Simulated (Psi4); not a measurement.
**A workflow on CH4O (methanol)**

Wanted: a structure relaxation (BLYP-D4/6-311G**), then vibrational wavenumbers of CH4O (methanol). The job is set up through an ASE script.

The calculation is run with Psi4 1.11.

**The experiment to reproduce.**

NIST CCCBDB quotes, for the gas: dipole moment 1.7 D.

The results are compared with them further down.

## Step 1: Starting point

The species is CH4O (6 atoms), meant as a singlet with charge 0. As SMILES, `CO`. All atoms were displaced at random from a relaxed shape. The run starts from this shape.

Bond lengths: C1–O2 1.446 Å, C1–H3 1.164 Å, C1–H4 1.099 Å, C1–H5 1.182 Å, O2–H6 0.875 Å. Angles: C1–O2–H6 103.3°, O2–C1–H3 104.7°, O2–C1–H4 123.1°, O2–C1–H5 114.3°, H3–C1–H4 104.1°, H3–C1–H5 111.6°, H4–C1–H5 98.6°.

## Step 2: A geometry optimisation at BLYP-D4/6-311G(d,p) (density fitting) (run 1)

ch4o.sdf reads:

```

     RDKit          3D

  6  5  0  0  0  0  0  0  0  0999 V2000
   -0.0534   -0.1938   -0.2160 C   0  0  0  0  0  0  0  0  0  0  0  0
   -0.1560    0.3431    1.1224 O   0  0  0  0  0  0  0  0  0  0  0  0
   -0.8826   -1.0082   -0.2725 H   0  0  0  0  0  0  0  0  0  0  0  0
    0.8461   -0.7016   -0.5907 H   0  0  0  0  0  0  0  0  0  0  0  0
   -0.1728    0.6105   -1.0743 H   0  0  0  0  0  0  0  0  0  0  0  0
    0.4810    0.9428    1.1483 H   0  0  0  0  0  0  0  0  0  0  0  0
  2  1  1  0
  3  1  1  0
  4  1  1  0
  5  1  1  0
  6  2  1  0
M  END
$$$$
```

ch4o_ase.py reads:

```python
import numpy as np
from ase.calculators.psi4 import Psi4
from ase.io import read
from ase.optimize import LBFGS

mol = read('ch4o.sdf')
calc = Psi4(atoms=mol, method='blyp-d4', basis='6-311G**', memory='1600MB', num_threads=1, charge=0, multiplicity=1, label='psi4-calc', reference='rks')
mol.calc = calc

opt = LBFGS(mol)
done = opt.run(fmax=0.05, steps=40)
print('converged:', done)
for s, p in zip(mol.symbols, mol.positions):
    print(f'{s:2s} {p[0]:12.6f} {p[1]:12.6f} {p[2]:12.6f}')
```

Command:

```bash
$ python ch4o_ase.py
```

psi4-calc.dat:

```text
[...]
  Running in c1 symmetry.
[...]
  Nuclear repulsion =   39.845357928631259
[...]
  Multiplicity = 1
[...]
  Nalpha       = 9
  Nbeta        = 9
[...]
    Number of basis functions: 60
[...]
   @DF-RKS iter   1:  -115.42962989530152   -1.75827e-01   1.35294e-02 ADIIS/DIIS
[...]
   @DF-RKS iter  11:  -115.71718811950232   -2.41585e-13   1.14927e-09 DIIS
[...]
    Orbital Energies [Eh]
    ---------------------
    Doubly Occupied:
       1A    -18.749752     2A     -9.942473     3A     -0.910597
       4A     -0.606038     5A     -0.443078     6A     -0.378461
       7A     -0.365859     8A     -0.280201     9A     -0.213171
[...]
  @DF-RKS Final Energy:  -115.71718811950232
   => Energetics <=
    Nuclear Repulsion Energy =             39.8453579286312589
    One-Electron Energy =                -236.2111396362805067
    Two-Electron Energy =                  96.1314113030974653
    DFT Exchange-Correlation Energy =     -15.4791907241920015
    Empirical Dispersion Energy =          -0.0036269907585171
    VV10 Nonlocal Energy =                  0.0000000000000000
    Total Energy =                       -115.7171881195023246
[...]
 Multipole Moments:
 ------------------------------------------------------------------------------------
     Multipole            Electronic (a.u.)      Nuclear  (a.u.)        Total (a.u.)
 ------------------------------------------------------------------------------------
 L = 1.  Multiply by 2.5417464519 to convert [e a0] to [Debye]
 Dipole X            :         -0.1820216            0.5977536            0.4157320
 Dipole Y            :          0.5712661           -0.3454734            0.2257927
 Dipole Z            :          1.7890870           -2.2368790           -0.4477920
 Magnitude           :                                                    0.6514085
[...]
  -Total Gradient:
     Atom            X                  Y                   Z
    ------   -----------------  -----------------  -----------------
       1        0.000163803444     0.000234556862     0.000193597578
       2        0.000191584147    -0.000072346198     0.000435248502
       3        0.000372127864     0.000535223882    -0.000041794637
       4       -0.000243096926    -0.000298692753    -0.000377806910
       5       -0.000085592849    -0.000444403194    -0.000334142502
       6       -0.000399160711     0.000042469498     0.000116089518
[...]
```

On the terminal:

```text
Step     Time          Energy          fmax
LBFGS:    0 hh:mm:ss    -3148.241527        6.675830
LBFGS:    1 hh:mm:ss    -3148.519061        3.852110
LBFGS:    2 hh:mm:ss    -3148.706152        1.828367
LBFGS:    3 hh:mm:ss    -3148.768012        1.046262
LBFGS:    4 hh:mm:ss    -3148.789388        0.448663
LBFGS:    5 hh:mm:ss    -3148.814224        0.407018
LBFGS:    6 hh:mm:ss    -3148.819672        0.359444
LBFGS:    7 hh:mm:ss    -3148.823629        0.121159
LBFGS:    8 hh:mm:ss    -3148.824213        0.077773
LBFGS:    9 hh:mm:ss    -3148.824677        0.068526
LBFGS:   10 hh:mm:ss    -3148.824927        0.052064
LBFGS:   11 hh:mm:ss    -3148.825076        0.033590
converged: True
C     -0.079116    -0.208007    -0.261305
O     -0.137779     0.298426     1.083644
H     -0.879144    -0.952980    -0.348394
H      0.879698    -0.709684    -0.491140
H     -0.258670     0.572070    -1.024373
H      0.537309     0.993035     1.158873
```

Wall time 53 s (1 thread of Intel Xeon Platinum 8259CL at 2.50GHz (Skylake/Cascade Lake), shared host); peak memory 0.64 GiB.

Step by step:

```
step  energy from the first frame kept (eV)  largest force (eV/Å)
   0                                 0.0000                6.6758
   1                                -0.2775                3.8521
   2                                -0.4646                1.8284
   3                                -0.5265                1.0463
   4                                -0.5479                0.4487
   5                                -0.5727                0.4070
   6                                -0.5781                0.3594
   7                                -0.5821                0.1212
   8                                -0.5827                0.0778
   9                                -0.5832                0.0685
  10                                -0.5834                0.0521
  11                                -0.5835                0.0336
```

After the run. Bond lengths: C1–O2 1.438 Å, C1–H3 1.097 Å, C1–H4 1.106 Å, C1–H5 1.106 Å, O2–H6 0.972 Å. Angles: C1–O2–H6 107.2°, O2–C1–H3 106.5°, O2–C1–H4 112.9°, O2–C1–H5 113.0°, H3–C1–H4 107.9°, H3–C1–H5 107.8°, H4–C1–H5 108.5°.

## Step 3: The harmonic vibrations at BLYP-D4/6-311G(d,p) (density fitting) (run 2)

ch4o.xyz reads:

```xyz
6
CH4O
C     -0.078817    -0.182226    -0.227622
O     -0.137479     0.324206     1.117327
H     -0.878845    -0.927200    -0.314712
H      0.879998    -0.683904    -0.457457
H     -0.258370     0.597850    -0.990691
H      0.537609     1.018815     1.192556
```

ch4o_ase.py reads:

```python
import numpy as np
from ase.calculators.psi4 import Psi4
from ase.io import read
from ase.vibrations import Vibrations

atoms = read('ch4o.xyz')
calc = Psi4(atoms=atoms, method='blyp-d4', basis='6-311G**', memory='1600MB', num_threads=1, charge=0, multiplicity=1, label='calc')
atoms.calc = calc

vib = Vibrations(atoms, delta=0.005)
vib.run()
vib.summary()
```

Command:

```bash
$ python ch4o_ase.py
```

calc.dat:

```text
[...]
  Running in c1 symmetry.
[...]
  Nuclear repulsion =   39.839632879993772
[...]
  Multiplicity = 1
[...]
  Nalpha       = 9
  Nbeta        = 9
[...]
    Number of basis functions: 60
[...]
   @DF-RKS iter   1:  -115.42954868318242   -1.76184e-01   1.35316e-02 ADIIS/DIIS
[...]
   @DF-RKS iter  11:  -115.71718454062446   -2.41585e-13   1.14976e-09 DIIS
[...]
    Orbital Energies [Eh]
    ---------------------
    Doubly Occupied:
       1A    -18.749642     2A     -9.942487     3A     -0.910304
       4A     -0.606116     5A     -0.443090     6A     -0.378389
       7A     -0.365930     8A     -0.279788     9A     -0.213093
[...]
  @DF-RKS Final Energy:  -115.71718454062446
   => Energetics <=
    Nuclear Repulsion Energy =             39.8396328799937720
    One-Electron Energy =                -236.2014322093477290
    Two-Electron Energy =                  96.1271843703072193
    DFT Exchange-Correlation Energy =     -15.4789429142739934
    Empirical Dispersion Energy =          -0.0036266673037000
    VV10 Nonlocal Energy =                  0.0000000000000000
    Total Energy =                       -115.7171845406244586
[...]
 Multipole Moments:
 ------------------------------------------------------------------------------------
     Multipole            Electronic (a.u.)      Nuclear  (a.u.)        Total (a.u.)
 ------------------------------------------------------------------------------------
 L = 1.  Multiply by 2.5417464519 to convert [e a0] to [Debye]
 Dipole X            :         -0.1815264            0.5977544            0.4162280
 Dipole Y            :          0.5713363           -0.3454746            0.2258617
 Dipole Z            :          1.7872958           -2.2327832           -0.4454875
 Magnitude           :                                                    0.6501680
[...]
  -Total Gradient:
     Atom            X                  Y                   Z
    ------   -----------------  -----------------  -----------------
       1       -0.000114310765    -0.000073994555     0.000086749447
       2        0.000285762455    -0.000117591810     0.000081975267
       3        0.000379521566     0.000512866322    -0.000103893511
       4       -0.000237794703    -0.000300401117    -0.000367797821
       5       -0.000094866573    -0.000441005550    -0.000323629626
       6       -0.000218314916     0.000417320173     0.000617917352
[...]
```

Standard output:

```text
---------------------
  #    meV     cm^-1
---------------------
  0    8.8i     71.0i
  1    0.9i      7.2i
  2    0.0i      0.3i
  3    0.0       0.4
  4    0.1       0.5
  5    3.3      26.9
  6   39.5     318.9
  7  122.6     989.1
  8  130.3    1051.0
  9  139.7    1126.6
 10  166.8    1345.5
 11  179.5    1447.7
 12  179.8    1450.3
 13  182.0    1467.7
 14  358.1    2888.4
 15  362.4    2922.6
 16  375.5    3028.9
 17  457.0    3685.8
---------------------
Zero-point energy: 1.348 eV
```

Wall time 2.7 min (1 thread of Intel Xeon Platinum 8259CL at 2.50GHz (Skylake/Cascade Lake), shared host); peak memory 1.1 GiB.

## Step 4: What came out

| quantity | value |
| --- | --- |
| run 1, BLYP-D4/6-311G**: total energy at the end | -115.71719 Eh |
| run 1, BLYP-D4/6-311G**: dipole moment | 1.66 D |
| run 1, BLYP-D4/6-311G**: HOMO energy | -5.80 eV |
| run 1, BLYP-D4/6-311G**: LUMO energy | 0.40 eV |
| run 1, BLYP-D4/6-311G**: HOMO–LUMO gap | 6.20 eV |
| run 1, BLYP-D4/6-311G**: dispersion energy | -9.52 kJ/mol |

The optimisation (run 1, BLYP-D4/6-311G**) took 11 steps and changed the energy by -0.584 eV. The measured dipole moment is 1.70 D (NIST CCCBDB); the computed value is 0.04 D (2.6 %) too low.
